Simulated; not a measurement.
**BH₃ (triplet): correlated methods under varied settings at a displaced geometry (v2)**

Aim: run BH₃ (triplet) at one geometry under a spread of methods and options, and see what each costs and gives.

Program: an electronic-structure code, Gaussian basis. Level of theory: the settings change from run to run. These are calculated values, not measurements.

29 further runs of the same task are left out: 6 for a known fault of the program, 9 that didn't finish, 14 set aside as unsound or not needed.

## (1) The system

The geometry is a PBE0/def2-TZVP stationary point (not a proven minimum) with its atoms shifted at random (size 0.100 Å).

4 atoms, charge 0, spin multiplicity 3.

Atoms are counted from 1 here; the program's logs count them from 0.

Bond lengths: B1–H2 1.229 Å, B1–H3 1.138 Å, B1–H4 1.297 Å. Angles: H2–B1–H3 127.7°, H2–B1–H4 55.4°, H3–B1–H4 119.0°.

## (2) CASSCF(4,3)/cc-pVDZ

in.yaml

```yaml
crystal:
  periodic: [false, false, false]
  atoms:
    - {symbol: B, position_ang: [-0.096070, 0.006930, 0.086383]}
    - {symbol: H, position_ang: [0.165366, 0.554382, -0.982963]}
    - {symbol: H, position_ang: [0.540055, -0.017176, 1.029366]}
    - {symbol: H, position_ang: [0.325012, -0.611533, -0.972930]}
basis:
  gaussian: {orbitals: cc-pVDZ, point_charges: [{charge: -1.00, position_ang: [5.429, -0.464, 0.187]}]}
magnetization: {spin_polarized: false, initial_magnetization: 2}
correlation: {active_space: {window: {electrons: 4, orbitals: 3}}}
```

Started as:

```sh
$ dft run in.yaml --threads 1 --pin off --events-out ev --progress --plain --max-ram 2393MiB
```

The program printed:

```text
Functional definition: HF
  name "HF"
  cite "Fock, Z. Phys. 61, 126 (1930) doi:10.1007/BF01340294"
  parent pbe
  exchange = exact_x
  correlation = 0
263 factors; integrals over basis functions are off by at most 1.0e-3 eV
mean field evaluation 1: about -713.6498 eV, gradient 1.0e1 eV
mean field evaluation 2: about -713.6504 eV, gradient 1.0e1 eV
mean field evaluation 4: about -714.4494 eV, gradient 5.2e-1 eV
mean field evaluation 8: about -714.4525 eV, gradient 1.7e-4 eV
mean field -714.45253808 eV, -26.2556465011 hartree, gradient 2.1e-6 eV, S^2 2.000000; 0 other end points of the search recorded, 0 dependent functions left out
reference -714.45253808 eV, -26.2556465011 hartree; 5, 3 occupied and 24, 26 virtual orbitals, 263 factors
state -714.45253808 eV, -26.2556465011 hartree
Total energy: -714.45253808 eV, -26.2556465011 hartree
```

Run time: 0.18 s. Hardware: 1 thread of Intel Xeon Platinum 8259CL at 2.50GHz, shared host.

From the report: 9 determinants; active occupations 2.00, 1.00, 1.00. With so small a space the active step adds no correlation: the energy is the mean field's.

## (3) MP2 on UHF/6-31++G**

in.yaml

```yaml
crystal:
  periodic: [false, false, false]
  atoms:
    - {symbol: B, position_ang: [-0.096070, 0.006930, 0.086383]}
    - {symbol: H, position_ang: [0.165366, 0.554382, -0.982963]}
    - {symbol: H, position_ang: [0.540055, -0.017176, 1.029366]}
    - {symbol: H, position_ang: [0.325012, -0.611533, -0.972930]}
basis:
  gaussian: {orbitals: "6-31++G**"}
magnetization: {spin_polarized: true, initial_magnetization: 2}
correlation: {method: mp2, electrons: valence}
scf: {lower_state_search: light}
output: {forces: true}
```

Launched as before.

The program printed:

```text
Functional definition: HF
  name "HF"
  cite "Fock, Z. Phys. 61, 126 (1930) doi:10.1007/BF01340294"
  parent pbe
  exchange = exact_x
  correlation = 0
338 factors; integrals over basis functions are off by at most 1.1e-3 eV
mean field evaluation 1: about -713.6204 eV, gradient 9.2e0 eV
mean field evaluation 2: about -713.6246 eV, gradient 9.2e0 eV
mean field evaluation 4: about -714.4740 eV, gradient 8.1e-1 eV
mean field evaluation 8: about -714.4870 eV, gradient 2.4e-4 eV
mean field -714.48701279 eV, -26.2569134234 hartree, gradient 2.0e-6 eV, S^2 2.006602; 0 other end points of the search recorded, 0 dependent functions left out
1 core orbitals not correlated: weight in the atoms' cores, before any rotation towards them, 1.000 or more for the frozen orbitals, at most 0.000 for the correlated occupied ones
reference -714.48701279 eV, -26.2569134234 hartree; 4, 2 occupied and 32, 34 virtual orbitals, 338 factors
second order -2.31505938 eV of doubles, -0.00000000 eV of singles
the calculation of the forces begins
Total energy: -716.80207218 eV, -26.3419902866 hartree
Atom 0 at    -0.096070     0.006930     0.086383 Å, force    -1.047161    -0.659863    -0.766732 eV/Å
Atom 1 at     0.165366     0.554382    -0.982963 Å, force     0.404470    -0.059306    -0.354231 eV/Å
Atom 2 at     0.540055    -0.017176     1.029366 Å, force     0.836678     0.157682     0.848844 eV/Å
Atom 3 at     0.325012    -0.611533    -0.972930 Å, force    -0.193987     0.561487     0.272119 eV/Å
Dipole moment:     0.179055     0.012115    -0.256288 e Å
```

Wall time 0.3 s (1 thread of Intel Xeon Platinum 8259CL at 2.50GHz, shared host).

From the report: ⟨S²⟩ of the determinant 2.007 (pure triplet: 2.00).

## (4) NEVPT4(SD)(4,7)/6-31G*

in.yaml

```yaml
crystal:
  periodic: [false, false, false]
  atoms:
    - {symbol: B, position_ang: [-0.096070, 0.006930, 0.086383]}
    - {symbol: H, position_ang: [0.165366, 0.554382, -0.982963]}
    - {symbol: H, position_ang: [0.540055, -0.017176, 1.029366]}
    - {symbol: H, position_ang: [0.325012, -0.611533, -0.972930]}
basis:
  gaussian: {orbitals: "6-31G*", fitting: {mean_field: def2-universal-jkfit}}
magnetization: {spin_polarized: false, initial_magnetization: 2}
correlation: {method: fic_nevpt4_sd, electrons: all, active_space: {window: {electrons: 4, orbitals: 7}}}
accuracy: high
scf: {lower_state_search: light}
```

The command is unchanged.

The program printed:

```text
Functional definition: HF
  name "HF"
  cite "Fock, Z. Phys. 61, 126 (1930) doi:10.1007/BF01340294"
  parent pbe
  exchange = exact_x
  correlation = 0
129 factors; integrals over basis functions are off by at most 7.2e-2 eV
mean field evaluation 1: about -713.3496 eV, gradient 1.1e1 eV
mean field evaluation 2: about -714.0985 eV, gradient 2.5e0 eV
mean field evaluation 4: about -714.1509 eV, gradient 8.9e-2 eV
mean field -714.15102580 eV, -26.2445661291 hartree, gradient 1.5e-8 eV, S^2 2.000000; 0 other end points of the search recorded, 0 dependent functions left out
reference -714.15102580 eV, -26.2445661291 hartree; 5, 3 occupied and 16, 18 virtual orbitals, 129 factors
state -714.94265409 eV, -26.2736579322 hartree
state -714.94265409 eV, -26.2736579322 hartree; corrected -716.65642246 eV, -26.3366377582 hartree
Total energy: -716.65642246 eV, -26.3366377582 hartree
```

Run time: 1.3 s. Hardware: 1 thread of Intel Xeon Platinum 8259CL at 2.50GHz, shared host.

From the report: 441 determinants; active occupations 1.97, 1.00, 1.00, 0.01, 0.01, 0.01, 0.00.

## (5) BCCD(T) on UHF/6-31++G**

in.yaml

```yaml
crystal:
  periodic: [false, false, false]
  atoms:
    - {symbol: B, position_ang: [-0.096070, 0.006930, 0.086383]}
    - {symbol: H, position_ang: [0.165366, 0.554382, -0.982963]}
    - {symbol: H, position_ang: [0.540055, -0.017176, 1.029366]}
    - {symbol: H, position_ang: [0.325012, -0.611533, -0.972930]}
basis:
  gaussian: {orbitals: "6-31++G**"}
magnetization: {spin_polarized: true, initial_magnetization: 2}
correlation: {method: bccd_t, electrons: all}
```

The command is unchanged.

The program printed:

```text
Functional definition: HF
  name "HF"
  cite "Fock, Z. Phys. 61, 126 (1930) doi:10.1007/BF01340294"
  parent pbe
  exchange = exact_x
  correlation = 0
338 factors; integrals over basis functions are off by at most 1.1e-3 eV
mean field evaluation 1: about -713.6204 eV, gradient 9.2e0 eV
mean field evaluation 2: about -713.6246 eV, gradient 9.2e0 eV
mean field evaluation 4: about -714.4740 eV, gradient 8.1e-1 eV
mean field evaluation 8: about -714.4870 eV, gradient 2.4e-4 eV
mean field evaluation 16: about -714.4823 eV, gradient 9.9e-2 eV
mean field -714.48701279 eV, -26.2569134234 hartree, gradient 2.0e-6 eV, S^2 2.006602; 0 other end points of the search recorded, 0 dependent functions left out
reference -714.48701279 eV, -26.2569134234 hartree; 5, 3 occupied and 32, 34 virtual orbitals, 338 factors
second order -2.44642779 eV of doubles, -0.00000000 eV of singles
cycle   1  -2.84147287 eV  change   -4.0e-1 eV  update   4.1e-2
cycle   2  -2.96822340 eV  change   -1.3e-1 eV  update   1.5e-2
cycle   3  -2.97493982 eV  change   -6.7e-3 eV  update   4.6e-3
cycle   4  -2.97405425 eV  change    8.9e-4 eV  update   1.4e-3
cycle   5  -2.97404146 eV  change    1.3e-5 eV  update   4.8e-4
cycle   6  -2.97404581 eV  change   -4.4e-6 eV  update   1.6e-4
cycle   7  -2.97406939 eV  change   -2.4e-5 eV  update   5.9e-5
cycle   8  -2.97406724 eV  change    2.1e-6 eV  update   2.7e-5
cycle   9  -2.97406074 eV  change    6.5e-6 eV  update   1.2e-5
cycle  10  -2.97406429 eV  change   -3.5e-6 eV  update   4.7e-6
perturbative correction -0.05682740 eV, -0.0020883683 hartree
Total energy: -717.51790448 eV, -26.3682966386 hartree
```

Run time: 0.78 s. Hardware: 1 thread of Intel Xeon Platinum 8259CL at 2.50GHz, shared host.

From the report: ⟨S²⟩ of the determinant 2.007 (pure triplet: 2.00); correlation -3.0309 eV; largest double amplitude 0.03.

## (6) MRCISD+Q(2,8)/cc-pVDZ

Edit in.yaml of step 5 so:

```diff
@@ -8,4 +8,4 @@
 basis:
-  gaussian: {orbitals: "6-31++G**"}
-magnetization: {spin_polarized: true, initial_magnetization: 2}
-correlation: {method: bccd_t, electrons: all}
+  gaussian: {orbitals: cc-pVDZ}
+magnetization: {spin_polarized: false, initial_magnetization: 2}
+correlation: {method: fic_mrcisd_q, electrons: valence, active_space: {window: {electrons: 2, orbitals: 8}}}
```

Same command.

The program printed:

```text
Functional definition: HF
  name "HF"
  cite "Fock, Z. Phys. 61, 126 (1930) doi:10.1007/BF01340294"
  parent pbe
  exchange = exact_x
  correlation = 0
263 factors; integrals over basis functions are off by at most 1.0e-3 eV
mean field evaluation 1: about -713.5882 eV, gradient 1.0e1 eV
mean field evaluation 2: about -713.5888 eV, gradient 1.0e1 eV
mean field evaluation 4: about -714.3975 eV, gradient 5.2e-1 eV
mean field evaluation 8: about -714.4006 eV, gradient 2.1e-4 eV
mean field -714.40058107 eV, -26.2537371162 hartree, gradient 1.9e-6 eV, S^2 2.000000; 0 other end points of the search recorded, 0 dependent functions left out
reference -714.40058107 eV, -26.2537371162 hartree; 5, 3 occupied and 24, 26 virtual orbitals, 263 factors
state -714.55882717 eV, -26.2595525533 hartree
contracted CI cycle   1: correlation 0.00000000 eV, 0.0000000000 hartree, residual 1.31e1 eV
contracted CI cycle   2: correlation -2.64739735 eV, -0.0972900580 hartree, residual 2.32e0 eV
contracted CI cycle   3: correlation -2.74354717 eV, -0.1008234988 hartree, residual 6.39e-1 eV
contracted CI cycle   4: correlation -2.75071362 eV, -0.1010868611 hartree, residual 1.76e-1 eV
contracted CI cycle   5: correlation -2.75126345 eV, -0.1011070669 hartree, residual 4.77e-2 eV
contracted CI cycle   6: correlation -2.75130515 eV, -0.1011085993 hartree, residual 1.56e-2 eV
contracted CI cycle   7: correlation -2.75130974 eV, -0.1011087680 hartree, residual 4.87e-3 eV
contracted CI cycle   8: correlation -2.75131019 eV, -0.1011087844 hartree, residual 1.52e-3 eV
contracted CI cycle   9: correlation -2.75131023 eV, -0.1011087860 hartree, residual 4.47e-4 eV
state -714.55882717 eV, -26.2595525533 hartree; corrected -717.45780995 eV, -26.3660882053 hartree
Total energy: -717.45780995 eV, -26.3660882053 hartree
```

It took 2.6 s on 1 thread of Intel Xeon Platinum 8259CL at 2.50GHz, shared host; peak memory 0.29 GiB.

From the report: 64 determinants; active occupations 1.00, 1.00, 0.00, 0.00, 0.00, 0.00, 0.00, 0.00.

## (7) CCSDT/cc-pVDZ

Edit in.yaml of step 6 so:

```diff
@@ -9,3 +9,4 @@
   gaussian: {orbitals: cc-pVDZ}
-magnetization: {spin_polarized: false, initial_magnetization: 2}
-correlation: {method: fic_mrcisd_q, electrons: valence, active_space: {window: {electrons: 2, orbitals: 8}}}
+magnetization: {spin_polarized: true, initial_magnetization: 2}
+hamiltonian: {xc: {name: PBE0}}
+correlation: {method: ccsdt, electrons: all}
```

Same command.

The program printed:

```text
Functional definition: PBE0
  name "PBE0"
  cite "Adamo & Barone, J. Chem. Phys. 110, 6158 (1999) doi:10.1063/1.478522"
  cite "Perdew, Burke & Ernzerhof, Phys. Rev. Lett. 77, 3865 (1996) doi:10.1103/PhysRevLett.77.3865"
  parent pbe
  parameter a = 0.25
  parameter kappa = 0.804
  parameter beta = 0.06672455060314922
  exchange = (1 - a)*pbe_x(kappa = kappa, mu = beta*pi^2/3) + a*exact_x
  correlation = pbe_c(beta = beta)
528 factors; integrals over basis functions are off by at most 1.8e-7 eV
mean field evaluation 1: about -718.2950 eV, gradient 9.4e0 eV
mean field evaluation 2: about -718.2930 eV, gradient 9.4e0 eV
mean field evaluation 4: about -719.0085 eV, gradient 4.8e-1 eV
mean field evaluation 8: about -719.0109 eV, gradient 8.1e-3 eV
mean field -719.01087544 eV, -26.4231623094 hartree, gradient 4.0e-6 eV, S^2 2.003703; 0 other end points of the search recorded, 0 dependent functions left out
reference -714.40416264 eV, -26.2538687365 hartree; 5, 3 occupied and 24, 26 virtual orbitals, 528 factors
second order -2.40096061 eV of doubles, -0.06217790 eV of singles
cycle   1  -2.88090086 eV  change   -4.2e-1 eV  update   4.4e-2
cycle   2  -3.07341499 eV  change   -1.9e-1 eV  update   1.7e-2
cycle   3  -3.07984969 eV  change   -6.4e-3 eV  update   4.5e-3
cycle   4  -3.08329033 eV  change   -3.4e-3 eV  update   1.9e-3
cycle   5  -3.08258223 eV  change    7.1e-4 eV  update   6.3e-4
cycle   6  -3.08247129 eV  change    1.1e-4 eV  update   2.2e-4
cycle   7  -3.08266586 eV  change   -1.9e-4 eV  update   9.0e-5
cycle   8  -3.08264197 eV  change    2.4e-5 eV  update   3.3e-5
cycle   9  -3.08262364 eV  change    1.8e-5 eV  update   1.3e-5
cycle  10  -3.08263086 eV  change   -7.2e-6 eV  update   5.7e-6
cycle  11  -3.08263313 eV  change   -2.3e-6 eV  update   2.7e-6
cycle  12  -3.08263183 eV  change    1.3e-6 eV  update   1.2e-6
cycle  13  -3.08263076 eV  change    1.1e-6 eV  update   4.7e-7
cycle  14  -3.08263068 eV  change    7.7e-8 eV  update   2.0e-7
Total energy: -717.48679332 eV, -26.3671533246 hartree
```

It took 3.4 s on 1 thread of Intel Xeon Platinum 8259CL at 2.50GHz, shared host.

From the report: ⟨S²⟩ of the determinant 2.004 (pure triplet: 2.00); correlation -3.0826 eV; T1 0.009; largest double amplitude 0.03. The orbitals are Kohn-Sham ones, so correlation energy and T1 don't compare with those on Hartree-Fock orbitals.

(Continued in part 2 of 2.)
